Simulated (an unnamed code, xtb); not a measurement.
## Redistribution: CHFO + C2H6O → CH2O2 + C2H5F

Species: CHFO (formyl fluoride) `O=CF`, singlet; C2H6O (ethanol) `CCO`, singlet; CH2O2 (formic acid) `O=CO`, singlet; C2H5F `CCF`, singlet. The partners trade F for OH; both sit on C, so the bond types are kept.

Shapes, held fixed at every level: PBE0-D4/def2-TZVP. Flexible molecules stand in one conformer, not always the lowest. Programs: unnamed code, xtb 6.7.1. The zero-point and thermal change to 298 K, harmonic and unscaled (PBE0-D4/def2-TZVP), is +1.7 kJ/mol.

**The experiment to reproduce.** Tabulated heats of formation (Active Thermochemical Tables, CRC Handbook of Chemistry and Physics): CHFO -382.5 (ATcT); C2H6O -234.6 (ATcT); CH2O2 -378.7 (CRC); C2H5F -272.5 (ATcT) kJ/mol, which give ΔH(298 K) = -34.1 kJ/mol.

```
               level                    kind  ΔH (kJ/mol)  computed − measured core time (all species)
            GFN2-xTB          semi-empirical        -60.6                -26.5                       –
    SPW92/def2-TZVPP                     LDA        -37.9                 -3.8                   6.3 s
   PBE-D4/def2-TZVPP                     GGA        -35.9                 -1.8                    12 s
 B3LYP-D4/def2-TZVPP           global hybrid        -37.4                 -3.3                    15 s
 BHLYP-D4/def2-TZVPP           global hybrid        -39.2                 -5.1                    13 s
  wB97M-V/def2-TZVPP  range-separated hybrid        -35.4                 -1.3                    43 s
        MP2/def2-SVP     perturbation theory        -33.7                 +0.4                       –
  CCSD(T)/def2-TZVPP   coupled cluster or CI        -32.8                 +1.4                 1.8 min
CCSD(T)/CBS estimate   coupled cluster or CI        -33.9                 +0.3                  19 min
```

Nearest: CCSD(T)/CBS estimate (+0.3); farthest: GFN2-xTB (-26.5). 8 of 9 levels lie within 10 kJ/mol. The CBS estimate extrapolates MP2 from def2-TZVPP and def2-QZVPP and adds CCSD(T) − MP2 in the triple-zeta set, cores frozen. Core time is wall time times threads, on shared x86 and Arm servers, and rough.

Timing, on various AMD EPYC, Arm Neoverse and Intel Xeon processors (where recorded): PBE-D4/def2-TZVPP single point in the unnamed code (4 runs, 4 to 9 atoms), 0.5 to 2.1 s each on 2 to 4 threads; wB97M-V/def2-TZVPP single point in the unnamed code (4 runs, 4 to 9 atoms), 1.6 to 7 s each on 2 to 4 threads; PBE0-D4/def2-TZVP vibrational analysis in the unnamed code (4 runs, 4 to 9 atoms), 5.5 to 63 s each on 2 to 4 threads. Some hosts were shared, so the times are rough. The unnamed code was a development build.
